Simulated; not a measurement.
# (MgO)2 ring (Mg₂O₂): a spread of methods and bases

How do the results and run time of (MgO)2 ring (Mg₂O₂) respond when the settings are drawn wide?

Computed with an electronic-structure code, Gaussian basis. Level: the settings change from run to run.

### 1 The relaxed structure

The structure was relaxed beforehand with r2SCAN-D4 in a triple-zeta def2 set.

4 atoms, charge 0, spin multiplicity 1.

Atoms are counted from 1 here; the program's logs count them from 0.

Bond lengths: Mg1–O2 1.863 Å, Mg1–O4 1.863 Å, O2–Mg3 1.863 Å, Mg3–O4 1.863 Å. Angles: O2–Mg1–O4 100.1°, Mg1–O2–Mg3 79.9°, O2–Mg3–O4 100.1°, Mg1–O4–Mg3 79.9°.

### 2 r2SCAN0/def2-mTZVPP

in.yaml reads:

```yaml
crystal:
  periodic: [false, false, false]
  atoms:
    - {symbol: Mg, position_ang: [-0.600637, -0.655679, -0.800010]}
    - {symbol: O, position_ang: [1.231689, -0.365276, -0.625385]}
    - {symbol: Mg, position_ang: [0.600635, 0.655697, 0.800000]}
    - {symbol: O, position_ang: [-1.231687, 0.365257, 0.625405]}
basis:
  gaussian: {orbitals: def2-mTZVPP}
hamiltonian: {xc: {name: r2SCAN0}}
output: {forces: true}
```

On the command line:

```sh
$ dft run in.yaml --threads 4 --pin off --events-out ev --progress --plain --max-ram 3916MiB
```

The program printed:

```text
Functional definition: r2SCAN0
  name "r2SCAN0"
  cite "Bursch, Neugebauer, Ehlert & Grimme, J. Chem. Phys. 156, 134105 (2022) doi:10.1063/5.0086040"
  cite "Furness, Kaplan, Ning, Perdew & Sun, J. Phys. Chem. Lett. 11, 8208 (2020) doi:10.1021/acs.jpclett.0c02405"
  cite "Furness, Kaplan, Ning, Perdew & Sun, J. Phys. Chem. Lett. 11, 9248 (2020) doi:10.1021/acs.jpclett.0c03077"
  parent r2scan
  parameter a = 0.25
  parameter k0 = 0.174
  parameter k1 = 0.065
  parameter a1 = 4.9479
  exchange = (1 - a)*r2scan_x(k0 = k0, k1 = k1, a1 = a1) + a*exact_x
  correlation = r2scan_c
723 factors; integrals over basis functions are off by at most 1.8e-4 eV
mean field evaluation 1: about -14962.8685 eV, gradient 9.8e1 eV
mean field evaluation 2: about -14825.0473 eV, gradient 2.2e2 eV
mean field evaluation 4: about -14980.2299 eV, gradient 2.4e0 eV
mean field evaluation 8: about -14980.3737 eV, gradient 2.0e-1 eV
mean field evaluation 16: about -14980.3738 eV, gradient 3.0e-5 eV
mean field -14980.37384775 eV, -550.5185848429 hartree, gradient 3.2e-5 eV, S^2 0.000000; 0 other end points of the search recorded, 0 dependent functions left out
the calculation of the forces begins
reference -14980.37386237 eV, -550.5185853798 hartree; 20, 20 occupied and 56, 56 virtual orbitals, 723 factors
Total energy: -14980.37386237 eV, -550.5185853798 hartree
Atom 0 at    -0.600637    -0.655679    -0.800010 Å, force     0.110745     0.121124     0.147936 eV/Å
Atom 1 at     1.231689    -0.365276    -0.625385 Å, force    -0.063476     0.019029     0.032372 eV/Å
Atom 2 at     0.600635     0.655697     0.800000 Å, force    -0.110735    -0.121247    -0.147843 eV/Å
Atom 3 at    -1.231687     0.365257     0.625405 Å, force     0.063466    -0.018905    -0.032465 eV/Å
Dipole moment:    -0.000003     0.000037    -0.000028 e Å
```

It took 1.9 s on 4 threads of Arm Neoverse V1, shared host.

Largest force 0.221 eV/Å, dipole 0.00 D.

### 3 SPW92/aug-cc-pVDZ

Options: charge -1, multiplicity 2.

Changes to in.yaml since step 2:

```diff
@@ -8,4 +8,6 @@
 basis:
-  gaussian: {orbitals: def2-mTZVPP}
-hamiltonian: {xc: {name: r2SCAN0}}
+  gaussian: {orbitals: aug-cc-pVDZ}
+total_charge: -1
+magnetization: {spin_polarized: true, initial_magnetization: 1}
+hamiltonian: {xc: {name: SPW92}}
 output: {forces: true}
```

Launched as before.

The program printed, shortened:

```text
Functional definition: SPW92
  name "SPW92"
  cite "Dirac, Proc. Camb. Phil. Soc. 26, 376 (1930) doi:10.1017/S0305004100016108"
  cite "Slater, Phys. Rev. 81, 385 (1951) doi:10.1103/PhysRev.81.385"
  cite "Perdew & Wang, Phys. Rev. B 45, 13244 (1992) doi:10.1103/PhysRevB.45.13244"
[...]
976 factors; their error is unknown
[...]
mean field -14905.72509917 eV, -547.7752939312 hartree, gradient 2.0e-5 eV, S^2 0.757118; 5 other end points of the search recorded, 0 dependent functions left out
[...]
reference -14905.72515165 eV, -547.7752958596 hartree; 21, 20 occupied and 79, 80 virtual orbitals, 976 factors
Total energy: -14905.72515165 eV, -547.7752958596 hartree
Atom 0 at    -0.600637    -0.655679    -0.800010 Å, force    -0.400482    -0.436935    -0.533009 eV/Å
Atom 1 at     1.231689    -0.365276    -0.625385 Å, force     0.495490    -0.146768    -0.251426 eV/Å
Atom 2 at     0.600635     0.655697     0.800000 Å, force     0.400488     0.436869     0.533058 eV/Å
Atom 3 at    -1.231687     0.365257     0.625405 Å, force    -0.495496     0.146833     0.251377 eV/Å
Dipole moment:    -0.000001     0.000012    -0.000009 e Å
```

It took 6.5 s on 4 threads of Arm Neoverse V1, shared host.

Largest force 0.797 eV/Å, ⟨S²⟩ 0.757.

### 4 revPBE/ANO-RCC-VTZP

Set apart from the defaults: multiplicity 3, a grid of angular degree 47, finite nuclei, D3(BJ) dispersion.

Changes to in.yaml since step 3:

```diff
@@ -8,6 +8,6 @@
 basis:
-  gaussian: {orbitals: aug-cc-pVDZ}
-total_charge: -1
-magnetization: {spin_polarized: true, initial_magnetization: 1}
-hamiltonian: {xc: {name: SPW92}}
+  gaussian: {orbitals: ANO-RCC-VTZP, final_grid: {core_spheres: 20, valence_spheres: 16, degree: 47}, nuclear_model: gaussian}
+magnetization: {spin_polarized: true, initial_magnetization: 2}
+hamiltonian: {xc: {name: revPBE}, dispersion: d3bj}
+scf: {omitted_lower_state_checks: [starts]}
 output: {forces: true}
```

Same command.

The program printed, shortened:

```text
Functional definition: revPBE
  name "revPBE"
  cite "Zhang & Yang, Phys. Rev. Lett. 80, 890 (1998) doi:10.1103/PhysRevLett.80.890"
  cite "Perdew, Burke & Ernzerhof, Phys. Rev. Lett. 77, 3865 (1996) doi:10.1103/PhysRevLett.77.3865"
[...]
1140 factors; their error is unknown
[...]
mean field -15000.65760681 eV, -551.2639992395 hartree, gradient 1.2e-8 eV, S^2 2.006732; 0 other end points of the search recorded, 0 dependent functions left out
[...]
reference -15000.65767202 eV, -551.2640016359 hartree; 21, 19 occupied and 107, 109 virtual orbitals, 1140 factors
Total energy: -15000.82929216 eV, -551.2703085596 hartree
Relativity: scalar
Atom 0 at    -0.600637    -0.655679    -0.800010 Å, force    -1.646391    -1.796494    -2.192768 eV/Å
Atom 1 at     1.231689    -0.365276    -0.625385 Å, force    -0.106565     0.031307     0.054667 eV/Å
Atom 2 at     0.600635     0.655697     0.800000 Å, force     1.646312     1.797403     2.192082 eV/Å
Atom 3 at    -1.231687     0.365257     0.625405 Å, force     0.106643    -0.032216    -0.053981 eV/Å
Dipole moment:    -0.000010     0.000120    -0.000091 e Å
Checks for a lower state left out: starts
```

Wall time 20 s (4 threads of Arm Neoverse V1, shared host).

Largest force 3.278 eV/Å, dipole 0.00 D, ⟨S²⟩ 2.007.

### 5 SPW92/6-31++G**

Options: density fitting with def2-universal-jkfit, the search for lower states set to off.

in.yaml reads:

```yaml
crystal:
  periodic: [false, false, false]
  atoms:
    - {symbol: Mg, position_ang: [-0.600637, -0.655679, -0.800010]}
    - {symbol: O, position_ang: [1.231689, -0.365276, -0.625385]}
    - {symbol: Mg, position_ang: [0.600635, 0.655697, 0.800000]}
    - {symbol: O, position_ang: [-1.231687, 0.365257, 0.625405]}
basis:
  gaussian: {orbitals: "6-31++G**", fitting: {mean_field: def2-universal-jkfit}}
hamiltonian: {xc: {name: SPW92}}
scf: {lower_state_search: off}
output: {forces: true}
```

The command is unchanged.

The program printed, shortened:

```text
Functional definition: SPW92
  name "SPW92"
  cite "Dirac, Proc. Camb. Phil. Soc. 26, 376 (1930) doi:10.1017/S0305004100016108"
  cite "Slater, Phys. Rev. 81, 385 (1951) doi:10.1103/PhysRev.81.385"
  cite "Perdew & Wang, Phys. Rev. B 45, 13244 (1992) doi:10.1103/PhysRevB.45.13244"
[...]
378 factors; integrals over basis functions are off by at most 2.6e-1 eV
[...]
mean field -14903.12836009 eV, -547.6798655302 hartree, gradient 2.6e-6 eV, S^2 0.000000; 0 other end points of the search recorded, 0 dependent functions left out
[...]
reference -14903.12844074 eV, -547.6798684940 hartree; 20, 20 occupied and 64, 64 virtual orbitals, 378 factors
Total energy: -14903.12844074 eV, -547.6798684940 hartree
Atom 0 at    -0.600637    -0.655679    -0.800010 Å, force    -0.161000    -0.175510    -0.214027 eV/Å
Atom 1 at     1.231689    -0.365276    -0.625385 Å, force     0.374982    -0.111020    -0.190243 eV/Å
Atom 2 at     0.600635     0.655697     0.800000 Å, force     0.161008     0.175427     0.214090 eV/Å
Atom 3 at    -1.231687     0.365257     0.625405 Å, force    -0.374989     0.111104     0.190180 eV/Å
Dipole moment:    -0.000003     0.000029    -0.000022 e Å
Checks for a lower state left out: stability, starts, cluster_reference, orbital_swaps, neighbouring_geometries, increment
```

Run time: 0.4 s. Hardware: 4 threads of Arm Neoverse V1, shared host.

Largest force 0.435 eV/Å, dipole 0.00 D.

### 6 The runs in one table

| level | charge | multiplicity | geometry | functions | energy (eV) | time |
| --- | --- | --- | --- | --- | --- | --- |
| r2SCAN0/def2-mTZVPP | 0 | 1 | relaxed | 76 | -14980.374 | 1.9 s |
| SPW92/aug-cc-pVDZ | -1 | 2 | relaxed | 100 | -14905.725 | 6.5 s |
| revPBE/ANO-RCC-VTZP | 0 | 3 | relaxed | 128 | -15000.829 | 20 s |
| SPW92/6-31++G** | 0 | 1 | relaxed | 84 | -14903.128 | 0.4 s |

### 7 Results

| quantity | value |
| --- | --- |
| runs | 4 |
| quickest | SPW92/6-31++G**, 0.4 s |
| slowest | revPBE/ANO-RCC-VTZP, 20 s |
| spread of total energies, same state and geometry | 77.2 eV |
| dipole, same state and geometry | 0.00 to 0.00 D |

What this shows: Run time spans a factor of 50, from SPW92/6-31++G** to revPBE/ANO-RCC-VTZP. The jobs differ in tasks and options as well as level. At the r2SCAN-D4/def2-TZVP geometry and in the same state, the sound runs without point charges leave forces up to 0.43 eV/Å (SPW92/6-31++G**).
